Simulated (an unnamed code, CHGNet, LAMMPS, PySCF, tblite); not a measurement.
**Lattice parameter a of 3C-SiC: levels of theory against measurement**

Reference value: 4.346 Å (measured, static lattice: zero-point anharmonic expansion removed, our sources range from 4.341 to 4.348; as tabulated in Mejia-Rodriguez and Trickey (2018), arXiv:1807.09216).

Task: What do Gao–Weber SiC.gw, GFN1-xTB, CHGNet 0.3.0, LDA, PBE, PBE-D3(BJ), r²SCAN+rVV10, r²SCANh, Hartree–Fock, MP2, CCSD, CCSD(T) give, and how far is each from the reference?

Result: 
| level (code) | value (Å) | error (%) |
|---|---|---|
| Gao–Weber SiC.gw (LAMMPS) | 4.360 | +0.32 |
| GFN1-xTB (tblite) | 4.484 | +3.18 |
| CHGNet 0.3.0 | 4.378 | +0.74 |
| LDA (unnamed code) | 4.329 | -0.39 |
| PBE (unnamed code) | 4.380 | +0.78 |
| PBE-D3(BJ) (unnamed code) | 4.349 | +0.07 |
| r²SCAN+rVV10 (unnamed code) | 4.352 | +0.14 |
| r²SCANh (unnamed code) | 4.348 | +0.05 |
| Hartree–Fock (unnamed code) | 4.366 | +0.46 |
| MP2 (PySCF) | 4.346 ± 0.02 | 0.00 |
| CCSD (PySCF) | 4.348 ± 0.02 | +0.05 |
| CCSD(T) (PySCF) | 4.360 ± 0.02 | +0.32 |

Once the reference is moved by up to 0.12 % (a margin picked here for doubts on the reference and the settings) and values within 0.10 % count as equal, the nearest can be MP2 (0.00 %), r²SCANh (+0.05 %), CCSD (+0.05 %), PBE-D3(BJ) (+0.07 %) or r²SCAN+rVV10 (+0.14 %). This leaves out the ± bars of MP2, CCSD and CCSD(T), which are wider than these gaps: within its bar CCSD(T) can be the nearest too, and the three can't be ranked among themselves. Farthest off among them: GFN1-xTB (+3.18 %). Within 2 %: Gao–Weber SiC.gw, CHGNet 0.3.0, LDA, PBE, PBE-D3(BJ), r²SCAN+rVV10, r²SCANh, Hartree–Fock, MP2, CCSD, CCSD(T).

A ± on a computed value is a rough bar: the spread of its extrapolation, a floor set from checks against published values, or a statistical error. GFN1-xTB: the method was fitted mainly to molecules. GFN1-xTB: the run uses a supercell at the zone centre in place of a k mesh. Cutoffs and k meshes differ between the levels. The unnamed code's density-functional and Hartree–Fock values are scalar-relativistic unless marked +SOC, with PAW data made under PBE.

Empirical potentials (Gao–Weber SiC.gw) are fitted to chosen data: where that held the value shown, agreement is built in, and what lay outside the fit can be far off. Machine-learned potentials (CHGNet 0.3.0) are trained on DFT data: a solid inside that data is no test of them.

Differences are worked out from the printed values.

The unnamed code is a first-principles code.
